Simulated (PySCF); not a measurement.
# CH (SMILES [CH]): USVWN5/def2-TZVPPD

What is the vertical doublet–quartet gap of CH at USVWN5/def2-TZVPPD? The job is set up through a Python script.

Program for the calculation: PySCF 2.14.0.

8 further runs of the same task are left out: 8 set aside as unsound or not needed.

**Experimental background.**

**Q: What was measured, and how?**

A: Both sources treat gas-phase CH. One fits rovibronic lines from laboratory and stellar spectra together [1]. The other records the C²Σ⁺–X²Π bands by pulsed cavity ring-down spectroscopy in a supersonic acetylene/argon slit-jet plasma, and fits them jointly with earlier lines [2]. Uncertainties on the fitted constants are one standard deviation. Values are for ¹²CH unless ¹³CH is named.

**Q: How long is the bond?**

A: In the X²Π ground state the equilibrium length is 1.1198 Å [1]. It is 1.1037 Å in A²Δ and 1.1637 Å in B²Σ⁻ [1]; the last appears to rest on two fitted levels, v = 0 and 1.

For C²Σ⁺ the sources disagree: 1.12777 Å [1] against 1.115798 ± 0.000017 Å [2]. The second is consistent with the equilibrium rotational constant of 14.5634 ± 0.0004 cm⁻¹ [2]. The first is the length that follows from the v = 0 constant, so it appears to be an r₀ value listed as r_e, and the shorter length is the one to compare with a computed minimum.

**Q: What are the rotational constants of the individual levels?**

A: For v = 0 they are 14.19225 ± 0.00006 cm⁻¹ in X²Π, 14.57906 ± 0.00006 cm⁻¹ in A²Δ and 12.6403 ± 0.0002 cm⁻¹ in B²Σ⁻ [1]. Ground-state ¹³CH has 14.1084 ± 0.0001 cm⁻¹ [1].

For C²Σ⁺, v = 0, the two fits give 14.25572 ± 0.00009 cm⁻¹ [1] and 14.25556 ± 0.00004 cm⁻¹ [2], the latter from a larger set of lines. The constant falls to 13.5144 ± 0.0003 cm⁻¹ in v = 1 and 12.6058 ± 0.0004 cm⁻¹ in v = 2 [2].

**Q: What are the vibrational frequencies?**

A: The ground-state fundamental lies at 2732.979 ± 0.001 cm⁻¹, and at 2725.167 ± 0.002 cm⁻¹ in ¹³CH [1]. The harmonic frequency of the ground state is 2860.92 cm⁻¹ [1]. Anharmonicity thus lowers the fundamental by 128 cm⁻¹, and a harmonic calculation is to be set against the higher figure.

The harmonic frequency is 2923.38 cm⁻¹ in A²Δ [1]. In C²Σ⁺ it is 2853.17 cm⁻¹ [1] or 2853.42 ± 0.03 cm⁻¹ [2].

**Q: What are the electronic and dissociation energies?**

A: Measured between potential minima, A²Δ lies 23148.74 cm⁻¹ above the ground state [1]. C²Σ⁺ lies 31809.64 cm⁻¹ [1] or 31809.54 ± 0.01 cm⁻¹ [2] above it. The C–X origin between the v = 0 levels is at 31791.6484 ± 0.0006 cm⁻¹ [2].

The spin-orbit constant for v = 0 is 28.143 ± 0.008 cm⁻¹ in ground-state ¹³CH and −1.102 ± 0.001 cm⁻¹ in A²Δ of ¹²CH [1].

The ground-state well depth D_e is 29374 ± 10 cm⁻¹, quoted from earlier work [1]. The dissociation energy from the lowest level, D₀, is given as 27960 ± 10 cm⁻¹ [1]. The two differ by the zero-point energy and do not appear to be independent determinations.

Sources

[1] "CH in stellar atmospheres: an extensive linelist" (2014, arXiv:1410.4005)
[2] "Cavity Ring-down UV spectroscopy of the C$^2\Sigma^+$-X$^2\Pi$ electronic transition of CH" (2019, arXiv:1905.00251)

The runs below aren't set against these values.

## Step 1: The molecule

CH: 2 atoms, total charge 0, spin state doublet. As SMILES, `[CH]`. The shape is that of a PBE0-D4/def2-TZVP optimisation.

Bond lengths: C1–H2 1.122 Å.

## Step 2: The energy at USVWN5/def2-TZVPPD

File job.py:

```python
# CH
from pyscf import gto, dft

system = gto.M(
    atom=[
    ('C', (0.000000, 0.000000, -0.004060)),
    ('H', (-0.000000, -0.000000, 1.118400)),
],
    max_memory=1860,
    basis='def2-tzvppd',
    spin=1,
    verbose=4,
)

calc0 = dft.UKS(system)
calc0.xc = 'svwn'
calc0.conv_tol = 1e-10
calc0.grids.level = 5
calc0.kernel()
if not calc0.converged:
    calc0 = calc0.newton().run(calc0.mo_coeff, calc0.mo_occ)

energy = calc0.e_tot
print('Final energy', energy)
```

The run is started by

```sh
OMP_NUM_THREADS=1 python job.py
```

The log of the run:

```text
PySCF version 2.14.0

[INPUT] num. atoms = 2
[INPUT] num. electrons = 7
[INPUT] charge = 0
[INPUT] spin (= nelec alpha-beta = 2S) = 1
[INPUT] symmetry False subgroup None
[INPUT] Mole.unit = angstrom
[INPUT] Symbol           X                Y                Z      unit          X                Y                Z       unit  Magmom
[INPUT]  1 C      0.000000000000   0.000000000000  -0.004060000000 AA    0.000000000000   0.000000000000  -0.007672288066 Bohr   0.0
[INPUT]  2 H      0.000000000000   0.000000000000   1.118400000000 AA    0.000000000000   0.000000000000   2.113469697714 Bohr   0.0

nuclear repulsion = 2.82866495511644
number of shells = 20
number of NR pGTOs = 71
number of NR cGTOs = 54
basis = def2-tzvppd
ecp = {}

******** <class 'pyscf.dft.uks.UKS'> ********
method = UKS
initial guess = minao
damping factor = 0
level_shift factor = 0
DIIS = <class 'pyscf.scf.diis.CDIIS'>
diis_start_cycle = 1
diis_space = 8
diis_damp = 0
SCF conv_tol = 1e-10
SCF conv_tol_grad = None
SCF max_cycles = 50
direct_scf = True
direct_scf_tol = 1e-13
number electrons alpha = 4  beta = 3
XC library pyscf.dft.libxc version 7.0.0
    S. Lehtola, C. Steigemann, M. J.T. Oliveira, and M. A.L. Marques.,  SoftwareX 7, 1–5 (2018)
XC functionals = svwn
    P. A. M. Dirac.,  Math. Proc. Cambridge Philos. Soc. 26, 376 (1930)
    F. Bloch.,  Z. Phys. 57, 545 (1929)
    S. H. Vosko, L. Wilk, and M. Nusair.,  Can. J. Phys. 58, 1200 (1980)
radial grids:
    Treutler-Ahlrichs [JCP 102, 346 (1995); DOI:10.1063/1.469408] (M4) radial grids

becke partition: Becke, JCP 88, 2547 (1988); DOI:10.1063/1.454033
pruning grids: <function nwchem_prune>
grids dens level: 5
symmetrized grids: False
atomic radii adjust function: <function treutler_atomic_radii_adjust>
small_rho_cutoff = 0
Set gradient conv threshold to 1e-05
tot grids = 66520
init E= -38.0107727751815

[... the frontier-level lines of each cycle are left out ...]


cycle= 1 E= -38.0876148110098  delta_E= -0.0768  |g|= 0.0997  |ddm|= 0.652
cycle= 2 E= -38.0919354630595  delta_E= -0.00432  |g|= 0.0429  |ddm|= 0.111
cycle= 3 E= -38.092790091009  delta_E= -0.000855  |g|= 0.0146  |ddm|= 0.0503
cycle= 4 E= -38.0929124563828  delta_E= -0.000122  |g|= 0.00494  |ddm|= 0.0152
cycle= 5 E= -38.092929457975  delta_E= -1.7e-05  |g|= 0.000441  |ddm|= 0.00479
cycle= 6 E= -38.0929296271158  delta_E= -1.69e-07  |g|= 5.65e-05  |ddm|= 0.000805
cycle= 7 E= -38.0929296307581  delta_E= -3.64e-09  |g|= 1.07e-05  |ddm|= 0.000106
cycle= 8 E= -38.0929296308651  delta_E= -1.07e-10  |g|= 1.32e-06  |ddm|= 2.16e-05
cycle= 9 E= -38.0929296308666  delta_E= -1.45e-12  |g|= 1.18e-07  |ddm|= 1.9e-06
Extra cycle  E= -38.0929296308666  delta_E= 2.84e-14  |g|= 1.06e-07  |ddm|= 9.38e-07
converged SCF energy = -38.0929296308666  <S^2> = 0.75203848  2S+1 = 2.0020374
Final energy -38.09292963086656
```

It took 2.5 s on 1 thread of Arm Neoverse V1, shared host; peak memory 0.17 GiB.

## Step 3: The quartet, same level

File run.py:

```python
from pyscf import gto, dft

mol = gto.M(
    atom=[
    ('C', (0.000000, 0.000000, -0.004060)),
    ('H', (-0.000000, -0.000000, 1.118400)),
],
    verbose=3,
    max_memory=1860,
    spin=3,
    basis='def2-tzvppd',
)

mf = dft.UKS(mol, xc='svwn')
mf.conv_tol = 1e-10
mf.grids.level = 5
mf.kernel()
if not mf.converged:
    mf = mf.newton().run(mf.mo_coeff, mf.mo_occ)

etot = mf.e_tot
print('E = %.10f Eh' % etot)
```

The run is started by

```sh
OMP_NUM_THREADS=1 python run.py
```

The log of the run:

```text
WARN: HOMO -0.170270211483413 >= LUMO -0.278903208347678

converged SCF energy = -38.0744082713044  <S^2> = 3.7521632  2S+1 = 4.0010814
E = -38.0744082713 Eh
```

Run time: 2.4 s. Hardware: 1 thread of Arm Neoverse V1, shared host; peak memory 0.17 GiB.

## Step 4: Results

Level: USVWN5/def2-TZVPPD.

```
                                        quantity         value
                           doublet: total energy  -38.09293 Eh
                          doublet: dipole moment        1.47 D
     doublet: HOMO energy (highest over α and β)      -5.89 eV
      doublet: LUMO energy (lowest over α and β)      -5.76 eV
                                   doublet: ⟨S²⟩         0.752
                           quartet: total energy  -38.07441 Eh
                          quartet: dipole moment        0.77 D
     quartet: HOMO energy (highest over α and β)      -6.08 eV
      quartet: LUMO energy (lowest over α and β)      -5.60 eV
                                   quartet: ⟨S²⟩         3.752
vertical energy of the quartet above the doublet      0.504 eV
```

At this shape the quartet lies 0.50 eV (48.6 kJ/mol) above the doublet.
